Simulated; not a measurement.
# AlH₄ (doublet): the correlation ladder at distance Al1–H4 along a hydrogen transfer = 1.805 Å, cc-pVTZ

Aim: climb from Hartree-Fock through coupled cluster and multireference methods for AlH₄ (doublet) at one geometry and basis, and see what each rung misses.

Program: an electronic-structure code, Gaussian basis. Level of theory: cc-pVTZ, core rule «outside noble gas», up to 5 orbitals frozen. These are calculated values, not measurements.

To be run: UHF; CCSD(T) on ROHF; CCSD(T) on UHF; BCCD(T) on ROHF; CCSDT(Q) on ROHF; CCSDT(Q) on UHF; CASSCF and MRCISD+Q, 3 electrons in 3 orbitals; CASSCF and NEVPT2, 3 electrons in 3 orbitals; CASSCF and MRCISD+Q, 7 electrons in 8 orbitals; CASSCF and MRCISD+Q(relaxed), 7 electrons in 8 orbitals; CASSCF and NEVPT2, 7 electrons in 8 orbitals.

9 further runs of the same task are left out: 9 for a known fault of the program.

## 1. The system

The geometry derives from fragments relaxed apart (PBE0/def2-TZVP) and kept rigid, so it is no stationary point. A hydrogen atom is moved between rigid fragments.

5 atoms, charge 0, spin multiplicity 2.

Atoms are counted from 1 here; the program's logs count them from 0.

Bond lengths: Al1–H2 1.586 Å, Al1–H3 1.586 Å, Al1–H4 1.805 Å, H4–H5 0.833 Å. Angles: H2–Al1–H3 120.0°, H2–Al1–H4 120.0°, H3–Al1–H4 120.0°, Al1–H4–H5 180.0°.

In the tables R marks a restricted open-shell determinant and U an unrestricted one; 'pair' is the active space of 3 electrons in 3 orbitals; 'valence' is the active space of 7 electrons in 8 orbitals; energies count from the table's Hartree-Fock row.

## 2. UHF

File in.yaml:

```yaml
crystal:
  periodic: [false, false, false]
  atoms:
    - {symbol: Al, position_ang: [-0.092858, 0.000000, 0.000000]}
    - {symbol: H, position_ang: [-0.885782, 1.373384, 0.000000]}
    - {symbol: H, position_ang: [-0.885782, -1.373384, 0.000000]}
    - {symbol: H, position_ang: [1.712142, 0.000000, 0.000000]}
    - {symbol: H, position_ang: [2.545142, 0.000000, 0.000000]}
basis:
  gaussian: {orbitals: cc-pVTZ}
magnetization: {spin_polarized: true, initial_magnetization: 1}
hamiltonian: {xc: hf}
output: {orbitals: {seedname: orbitals}}
```

Started as:

```
dft run in.yaml --threads 1 --pin off --events-out ev --progress --plain --max-ram 2816MiB --backend cpu
```

Log:

```text
Functional definition: HF
  name "HF"
  cite "Fock, Z. Phys. 61, 126 (1930) doi:10.1007/BF01340294"
  parent pbe
  exchange = exact_x
  correlation = 0
582 factors; their error is unknown
mean field evaluation 1: about -6642.2360 eV, gradient 7.2e0 eV
mean field evaluation 2: about -6642.8633 eV, gradient 2.5e0 eV
mean field evaluation 4: about -6642.9731 eV, gradient 4.0e-1 eV
mean field evaluation 8: about -6643.0683 eV, gradient 1.8e-1 eV
mean field evaluation 16: about -6642.6272 eV, gradient 1.6e0 eV
mean field evaluation 32: about -6641.9887 eV, gradient 4.8e-1 eV
mean field -6643.06846231 eV, -244.1282631565 hartree, gradient 1.3e-5 eV, S^2 0.769377; 0 other end points of the search recorded, 0 dependent functions left out
reference -6643.06846231 eV, -244.1282631565 hartree; 9, 8 occupied and 81, 82 virtual orbitals, 582 factors
Total energy: -6643.06846231 eV, -244.1282631565 hartree
```

It took 0.58 s on 1 thread of AMD EPYC 7R13, shared host; peak memory 0.28 GiB.

From the report: ⟨S²⟩ of the determinant 0.769 (pure doublet: 0.75).

## 3. CCSD(T) on ROHF

in.yaml, as its differences from that of step 2:

```diff
@@ -10,4 +10,4 @@
   gaussian: {orbitals: cc-pVTZ}
-magnetization: {spin_polarized: true, initial_magnetization: 1}
-hamiltonian: {xc: hf}
-output: {orbitals: {seedname: orbitals}}
+magnetization: {spin_polarized: false, initial_magnetization: 1}
+correlation: {method: ccsd_t, electrons: outside_noble_gas}
+output: {forces: true}
```

Same command.

Log, cut to the lines that bear on the results:

```text
Functional definition: HF
  name "HF"
  cite "Fock, Z. Phys. 61, 126 (1930) doi:10.1007/BF01340294"
  parent pbe
[...]
515 factors; integrals over basis functions are off by at most 1.4e-3 eV
[...]
mean field -6642.93433512 eV, -244.1233340731 hartree, gradient 2.5e-6 eV, S^2 0.750000; 6 other end points of the search recorded, 0 dependent functions left out
[...]
determinant -6642.93433512 eV, -244.1233340731 hartree, with singles and doubles -6646.88907616 eV, -244.2686681258 hartree
determinant -6641.89231709 eV, -244.0850406169 hartree, with singles and doubles -6645.97026302 eV, -244.2349023655 hartree
5 core orbitals not correlated: weight in the atoms' cores, before any rotation towards them, 1.000 or more for the frozen orbitals, at most 0.000 for the correlated occupied ones
reference -6642.93433512 eV, -244.1233340731 hartree; 4, 3 occupied and 81, 82 virtual orbitals, 515 factors
second order -3.00861246 eV of doubles, -0.06314825 eV of singles
cycle   1  -3.80622510 eV  change   -3.0e-1 eV  update   2.0e-2
[...]
cycle  12  -3.81688770 eV  change   -1.7e-7 eV  update   2.7e-7
perturbative correction -0.06809590 eV, -0.0025024783 hartree
[...]
Total energy: -6646.81931872 eV, -244.2661045870 hartree
Atom 0 at    -0.092858     0.000000     0.000000 Å, force    -1.273321     0.000000     0.000000 eV/Å
Atom 1 at    -0.885782     1.373384     0.000000 Å, force    -0.176896     0.153747    -0.000000 eV/Å
Atom 2 at    -0.885782    -1.373384     0.000000 Å, force    -0.176896    -0.153747     0.000000 eV/Å
Atom 3 at     1.712142     0.000000     0.000000 Å, force     1.190113    -0.000000    -0.000000 eV/Å
Atom 4 at     2.545142     0.000000     0.000000 Å, force     0.437001     0.000000     0.000000 eV/Å
Dipole moment:     0.087331    -0.000000    -0.000000 e Å
```

Run time: 18 s. Hardware: 1 thread of AMD EPYC 7R13, shared host; peak memory 0.7 GiB.

From the report: correlation -3.8850 eV; T1 0.021; largest double amplitude 0.03.

## 4. CCSD(T) on UHF

in.yaml, as its differences from that of step 3:

```diff
@@ -10,3 +10,3 @@
   gaussian: {orbitals: cc-pVTZ}
-magnetization: {spin_polarized: false, initial_magnetization: 1}
+magnetization: {spin_polarized: true, initial_magnetization: 1}
 correlation: {method: ccsd_t, electrons: outside_noble_gas}
```

Same command.

Log, cut to the lines that bear on the results:

```text
Functional definition: HF
  name "HF"
  cite "Fock, Z. Phys. 61, 126 (1930) doi:10.1007/BF01340294"
  parent pbe
[...]
515 factors; integrals over basis functions are off by at most 1.4e-3 eV
[...]
mean field -6643.06862181 eV, -244.1282690177 hartree, gradient 3.0e-6 eV, S^2 0.769377; 4 other end points of the search recorded, 0 dependent functions left out
determinant -6643.06862181 eV, -244.1282690177 hartree, with singles and doubles -6646.88257410 eV, -244.2684291792 hartree
determinant -6641.99950182 eV, -244.0889795828 hartree, with singles and doubles -6645.96092725 eV, -244.2345592824 hartree
5 core orbitals not correlated: weight in the atoms' cores, before any rotation towards them, 1.000 or more for the frozen orbitals, at most 0.000 for the correlated occupied ones
reference -6643.06862181 eV, -244.1282690177 hartree; 4, 3 occupied and 81, 82 virtual orbitals, 515 factors
second order -2.92720086 eV of doubles, -0.00000000 eV of singles
cycle   1  -3.67422184 eV  change   -3.0e-1 eV  update   2.0e-2
[...]
cycle  12  -3.68488187 eV  change   -1.9e-7 eV  update   2.9e-7
perturbative correction -0.06562764 eV, -0.0024117712 hartree
[...]
Total energy: -6646.81913132 eV, -244.2660977001 hartree
Atom 0 at    -0.092858     0.000000     0.000000 Å, force    -1.274555    -0.000000    -0.000000 eV/Å
Atom 1 at    -0.885782     1.373384     0.000000 Å, force    -0.176651     0.153276     0.000000 eV/Å
Atom 2 at    -0.885782    -1.373384     0.000000 Å, force    -0.176651    -0.153276     0.000000 eV/Å
Atom 3 at     1.712142     0.000000     0.000000 Å, force     1.194853     0.000000     0.000000 eV/Å
Atom 4 at     2.545142     0.000000     0.000000 Å, force     0.433005    -0.000000    -0.000000 eV/Å
Dipole moment:     0.087304     0.000000     0.000000 e Å
```

Wall time 17 s (1 thread of AMD EPYC 7R13, shared host); peak memory 0.7 GiB.

From the report: ⟨S²⟩ of the determinant 0.769 (pure doublet: 0.75); correlation -3.7505 eV; T1 0.015; largest double amplitude 0.03.

## 5. BCCD(T) on ROHF

in.yaml, as its differences from that of step 4:

```diff
@@ -10,4 +10,3 @@
   gaussian: {orbitals: cc-pVTZ}
-magnetization: {spin_polarized: true, initial_magnetization: 1}
-correlation: {method: ccsd_t, electrons: outside_noble_gas}
-output: {forces: true}
+magnetization: {spin_polarized: false, initial_magnetization: 1}
+correlation: {method: bccd_t, electrons: outside_noble_gas}
```

Started as:

```
dft run in.yaml --threads 2 --pin off --events-out ev --progress --plain --max-ram 16896MiB --backend cuda --devices 0, --max-vram 18GiB
```

Log, cut to the lines that bear on the results:

```text
Functional definition: HF
  name "HF"
  cite "Fock, Z. Phys. 61, 126 (1930) doi:10.1007/BF01340294"
  parent pbe
[...]
515 factors; integrals over basis functions are off by at most 1.4e-3 eV
[...]
mean field -6642.93433512 eV, -244.1233340731 hartree, gradient 2.5e-6 eV, S^2 0.750000; 6 other end points of the search recorded, 0 dependent functions left out
[...]
determinant -6642.93433512 eV, -244.1233340731 hartree, with singles and doubles -6646.88907542 eV, -244.2686680986 hartree
determinant -6641.89231709 eV, -244.0850406169 hartree, with singles and doubles -6645.97026234 eV, -244.2349023405 hartree
5 core orbitals not correlated: weight in the atoms' cores, before any rotation towards them, 1.000 or more for the frozen orbitals, at most 0.000 for the correlated occupied ones
reference -6642.93433512 eV, -244.1233340731 hartree; 4, 3 occupied and 81, 82 virtual orbitals, 515 factors
second order -3.00861246 eV of doubles, -0.06314825 eV of singles
cycle   1  -3.80994561 eV  change   -3.1e-1 eV  update   2.0e-2
[...]
cycle   9  -3.81643030 eV  change    9.8e-9 eV  update   6.7e-6
perturbative correction -0.06828724 eV, -0.0025095097 hartree
Total energy: -6646.81905266 eV, -244.2660948096 hartree
```

It took 1.9 s on 1 × H100 (card shared with other runs) with 2 threads of AMD EPYC 7R13, shared host; peak host memory 0.83 GiB.

From the report: correlation -3.8847 eV; largest double amplitude 0.03.

## 6. CCSDT(Q) on ROHF

in.yaml, as its differences from that of step 5:

```diff
@@ -11,2 +11,2 @@
 magnetization: {spin_polarized: false, initial_magnetization: 1}
-correlation: {method: bccd_t, electrons: outside_noble_gas}
+correlation: {method: ccsdt_q, electrons: outside_noble_gas}
```

Same command.

Log, cut to the lines that bear on the results:

```text
Functional definition: HF
  name "HF"
  cite "Fock, Z. Phys. 61, 126 (1930) doi:10.1007/BF01340294"
  parent pbe
[...]
1072 factors; integrals over basis functions are off by at most 1.7e-7 eV
[...]
mean field -6642.93434050 eV, -244.1233342708 hartree, gradient 3.2e-6 eV, S^2 0.750000; 6 other end points of the search recorded, 0 dependent functions left out
[...]
determinant -6642.93434050 eV, -244.1233342708 hartree, with singles and doubles -6646.88909146 eV, -244.2686686879 hartree
determinant -6641.89232826 eV, -244.0850410271 hartree, with singles and doubles -6645.97028146 eV, -244.2349030432 hartree
5 core orbitals not correlated: weight in the atoms' cores, before any rotation towards them, 1.000 or more for the frozen orbitals, at most 0.000 for the correlated occupied ones
reference -6642.93434050 eV, -244.1233342708 hartree; 4, 3 occupied and 81, 82 virtual orbitals, 1072 factors
second order -3.00862847 eV of doubles, -0.06314822 eV of singles
cycle   1  -3.59080974 eV  change   -5.2e-1 eV  update   6.1e-2
[...]
cycle  15  -3.90292192 eV  change    7.2e-7 eV  update   2.6e-7
perturbative correction -0.00159966 eV, -0.0000587864 hartree
Total energy: -6646.83886208 eV, -244.2668227922 hartree
```

It took 4 s on 1 × H100 (card shared with other runs) with 2 threads of AMD EPYC 7R13, shared host; peak host memory 0.87 GiB.

From the report: correlation -3.9045 eV; T1 0.021; largest double amplitude 0.03.

## 7. CCSDT(Q) on UHF

in.yaml, as its differences from that of step 6:

```diff
@@ -10,3 +10,3 @@
   gaussian: {orbitals: cc-pVTZ}
-magnetization: {spin_polarized: false, initial_magnetization: 1}
+magnetization: {spin_polarized: true, initial_magnetization: 1}
 correlation: {method: ccsdt_q, electrons: outside_noble_gas}
```

The command is unchanged.

Log, cut to the lines that bear on the results:

```text
Functional definition: HF
  name "HF"
  cite "Fock, Z. Phys. 61, 126 (1930) doi:10.1007/BF01340294"
  parent pbe
[...]
1072 factors; integrals over basis functions are off by at most 1.7e-7 eV
[...]
mean field -6643.06862708 eV, -244.1282692116 hartree, gradient 2.9e-6 eV, S^2 0.769377; 4 other end points of the search recorded, 0 dependent functions left out
determinant -6643.06862708 eV, -244.1282692116 hartree, with singles and doubles -6646.88258876 eV, -244.2684297182 hartree
determinant -6641.99951243 eV, -244.0889799727 hartree, with singles and doubles -6645.96094542 eV, -244.2345599501 hartree
5 core orbitals not correlated: weight in the atoms' cores, before any rotation towards them, 1.000 or more for the frozen orbitals, at most 0.000 for the correlated occupied ones
reference -6643.06862708 eV, -244.1282692116 hartree; 4, 3 occupied and 81, 82 virtual orbitals, 1072 factors
second order -2.92721650 eV of doubles, -0.00000000 eV of singles
cycle   1  -3.44245685 eV  change   -5.2e-1 eV  update   6.1e-2
[...]
cycle  16  -3.76927290 eV  change    8.3e-8 eV  update   1.3e-7
perturbative correction -0.00170645 eV, -0.0000627108 hartree
Total energy: -6646.83960643 eV, -244.2668501466 hartree
```

Wall time 3.8 s (1 × H100 (card shared with other runs) with 2 threads of AMD EPYC 7R13, shared host); peak host memory 0.86 GiB.

From the report: ⟨S²⟩ of the determinant 0.769 (pure doublet: 0.75); correlation -3.7710 eV; T1 0.016; largest double amplitude 0.03.

## 8. CASSCF and MRCISD+Q, 3 electrons in 3 orbitals

in.yaml, as its differences from that of step 7:

```diff
@@ -10,3 +10,3 @@
   gaussian: {orbitals: cc-pVTZ}
-magnetization: {spin_polarized: true, initial_magnetization: 1}
-correlation: {method: ccsdt_q, electrons: outside_noble_gas}
+magnetization: {spin_polarized: false, initial_magnetization: 1}
+correlation: {method: fic_mrcisd_q, electrons: outside_noble_gas, active_space: {window: {electrons: 3, orbitals: 3}}}
```

The command is unchanged.

Log, cut to the lines that bear on the results:

```text
Functional definition: HF
  name "HF"
  cite "Fock, Z. Phys. 61, 126 (1930) doi:10.1007/BF01340294"
  parent pbe
[...]
515 factors; integrals over basis functions are off by at most 1.4e-3 eV
[...]
mean field -6642.93433512 eV, -244.1233340731 hartree, gradient 2.5e-6 eV, S^2 0.750000; 6 other end points of the search recorded, 0 dependent functions left out
reference -6642.93433512 eV, -244.1233340731 hartree; 9, 8 occupied and 81, 82 virtual orbitals, 515 factors
state -6643.48053235 eV, -244.1434064511 hartree
contracted CI cycle   1: correlation 0.00000000 eV, 0.0000000000 hartree, residual 1.51e1 eV
contracted CI cycle   2: correlation -3.01855225 eV, -0.1109297492 hartree, residual 3.24e0 eV
contracted CI cycle   3: correlation -3.13772127 eV, -0.1153091297 hartree, residual 7.34e-1 eV
contracted CI cycle   4: correlation -3.14624833 eV, -0.1156224936 hartree, residual 2.71e-1 eV
[...]
contracted CI cycle   6: correlation -3.30900622 eV, -0.1216037356 hartree, residual 3.33e-2 eV
contracted CI cycle   7: correlation -3.30902268 eV, -0.1216043405 hartree, residual 1.31e-2 eV
contracted CI cycle   8: correlation -3.30902515 eV, -0.1216044312 hartree, residual 5.06e-3 eV
contracted CI cycle   9: correlation -3.30902552 eV, -0.1216044448 hartree, residual 1.97e-3 eV
contracted CI cycle  10: correlation -3.30902557 eV, -0.1216044467 hartree, residual 7.66e-4 eV
state -6643.30658910 eV, -244.1370141547 hartree; corrected -6646.85533523 eV, -244.2674281694 hartree
state -6643.30658910 eV, -244.1370141547 hartree; corrected -6646.85533523 eV, -244.2674281694 hartree
the orbitals are reached from a further start. From the first start the search ends at -6643.48053106 eV, -244.1434064035 hartree
WARN: the results are in doubt because another end's mean lies 0.174 eV lower, and its corrected mean 0.008 eV higher
Total energy: -6646.85533523 eV, -244.2674281694 hartree
In doubt: another end's mean lies 0.174 eV lower, and its corrected mean 0.008 eV higher
```

Wall time 2.3 s (1 × H100 (card shared with other runs) with 2 threads of AMD EPYC 7R13, shared host); peak host memory 0.83 GiB.

From the report: 9 determinants; active occupations 1.98, 1.00, 0.02. Mind the lines of doubt at the end of the log.

## 9. CASSCF and NEVPT2, 3 electrons in 3 orbitals

in.yaml, as its differences from that of step 8:

```diff
@@ -11,2 +11,2 @@
 magnetization: {spin_polarized: false, initial_magnetization: 1}
-correlation: {method: fic_mrcisd_q, electrons: outside_noble_gas, active_space: {window: {electrons: 3, orbitals: 3}}}
+correlation: {method: sc_nevpt2, electrons: outside_noble_gas, active_space: {window: {electrons: 3, orbitals: 3}}}
```

Same command.

Log, cut to the lines that bear on the results:

```text
Functional definition: HF
  name "HF"
  cite "Fock, Z. Phys. 61, 126 (1930) doi:10.1007/BF01340294"
  parent pbe
[...]
515 factors; integrals over basis functions are off by at most 1.4e-3 eV
[...]
mean field -6642.93433512 eV, -244.1233340731 hartree, gradient 2.5e-6 eV, S^2 0.750000; 6 other end points of the search recorded, 0 dependent functions left out
reference -6642.93433512 eV, -244.1233340731 hartree; 9, 8 occupied and 81, 82 virtual orbitals, 515 factors
state -6643.48053235 eV, -244.1434064511 hartree
state -6643.48053235 eV, -244.1434064511 hartree; corrected -6646.00569988 eV, -244.2362046462 hartree
state -6643.30658910 eV, -244.1370141547 hartree
state -6643.30658910 eV, -244.1370141547 hartree; corrected -6645.98412078 eV, -244.2354116287 hartree
state -6643.48053235 eV, -244.1434064511 hartree; corrected -6646.00569988 eV, -244.2362046462 hartree
Total energy: -6646.00569988 eV, -244.2362046462 hartree
```

It took 1.5 s on 1 × H100 (card shared with other runs) with 2 threads of AMD EPYC 7R13, shared host; peak host memory 0.81 GiB.

From the report: 9 determinants; active occupations 1.97, 1.00, 0.02.

## 10. CASSCF and MRCISD+Q, 7 electrons in 8 orbitals

in.yaml, as its differences from that of step 9:

```diff
@@ -11,2 +11,2 @@
 magnetization: {spin_polarized: false, initial_magnetization: 1}
-correlation: {method: sc_nevpt2, electrons: outside_noble_gas, active_space: {window: {electrons: 3, orbitals: 3}}}
+correlation: {method: fic_mrcisd_q, electrons: outside_noble_gas, active_space: {window: {electrons: 7, orbitals: 8}, shells: [{species: Al, l: s, shell: 3}, {species: Al, l: p, shell: 3}, {species: H, l: s, shell: 1}]}}
```

The command is unchanged.

Log, cut to the lines that bear on the results:

```text
Functional definition: HF
  name "HF"
  cite "Fock, Z. Phys. 61, 126 (1930) doi:10.1007/BF01340294"
  parent pbe
[...]
1072 factors; integrals over basis functions are off by at most 1.7e-7 eV
[...]
mean field -6642.93434050 eV, -244.1233342708 hartree, gradient 3.2e-6 eV, S^2 0.750000; 6 other end points of the search recorded, 0 dependent functions left out
reference -6642.93434050 eV, -244.1233342708 hartree; 9, 8 occupied and 81, 82 virtual orbitals, 1072 factors
state -6644.34887779 eV, -244.1753175572 hartree
contracted CI cycle   1: correlation 0.00000000 eV, 0.0000000000 hartree, residual 1.34e1 eV
contracted CI cycle   2: correlation -2.22446710 eV, -0.0817476582 hartree, residual 3.29e0 eV
contracted CI cycle   3: correlation -2.35638493 eV, -0.0865955491 hartree, residual 8.67e-1 eV
contracted CI cycle   4: correlation -2.36548347 eV, -0.0869299142 hartree, residual 2.31e-1 eV
contracted CI cycle   5: correlation -2.36610943 eV, -0.0869529178 hartree, residual 6.52e-2 eV
contracted CI cycle   6: correlation -2.36616088 eV, -0.0869548086 hartree, residual 2.00e-2 eV
contracted CI cycle   7: correlation -2.36616591 eV, -0.0869549932 hartree, residual 6.13e-3 eV
contracted CI cycle   8: correlation -2.36616638 eV, -0.0869550104 hartree, residual 1.91e-3 eV
contracted CI cycle   9: correlation -2.36616642 eV, -0.0869550122 hartree, residual 5.94e-4 eV
state -6644.34887779 eV, -244.1753175572 hartree; corrected -6646.83100332 eV, -244.2665339883 hartree
Total energy: -6646.83100332 eV, -244.2665339883 hartree
Checks for a lower state left out: starts, orbital_swaps
```

Wall time 3.3 s (1 × H100 (card shared with other runs) with 2 threads of AMD EPYC 7R13, shared host); peak host memory 0.87 GiB.

From the report: 990 determinants; active occupations 1.98, 1.97, 1.97, 1.00, 0.03, 0.02, 0.02, 0.01.

(Continued in part 2 of 2.)
